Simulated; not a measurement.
System: fcc Al. Method: LDA (plane waves, PAW).

Numerical settings: plane-wave cutoff 520 eV, 28×28×28 k mesh, Fermi–Dirac smearing of a width set by the program, scalar-relativistic PAW data made under PBE.

Computed at the level's own relaxed cell.

Elastic tensor (GPa, Voigt notation, ions relaxed):

```
  114.6    69.3    69.3     0.0     0.0     0.0
   69.3   114.6    69.3     0.0     0.0     0.0
   69.3    69.3   114.6     0.0     0.0     0.0
    0.0     0.0     0.0    30.2     0.0     0.0
    0.0     0.0     0.0     0.0    30.2     0.0
    0.0     0.0     0.0     0.0     0.0    30.2
```

### Question
Work out the Voigt, Reuss and Hill averages of the bulk and shear moduli, Young's modulus and Poisson's ratio from the printed constants.

### Answer
K_V = [C11 + C22 + C33 + 2(C12 + C13 + C23)]/9 = [343.8 + 2 × 207.9]/9 = 84.4 GPa. G_V = [343.8 − 207.9 + 3 × 90.6]/15 = 27.2 GPa. From the compliances S = C⁻¹, K_R = 84.4 and G_R = 26.6 GPa. Hill means: K = 84.4, G = 26.9 GPa. E = 9KG/(3K + G) = 73 GPa, ν = (3K − 2G)/(6K + 2G) = 0.36, K/G = 3.14.

Measured, for comparison: elastic constant C11 114 GPa, elastic constant C12 61.9 GPa, elastic constant C44 31.6 GPa (0 K, low-temperature values given for 0 K; zero-point effects included; as tabulated in Li et al. (2021), arXiv:2102.01972). Computed (rounded) less measured: elastic constant C11 within 1 %, elastic constant C12 +12 %, elastic constant C44 -4 %.

Static lattice: no zero-point or thermal effects.
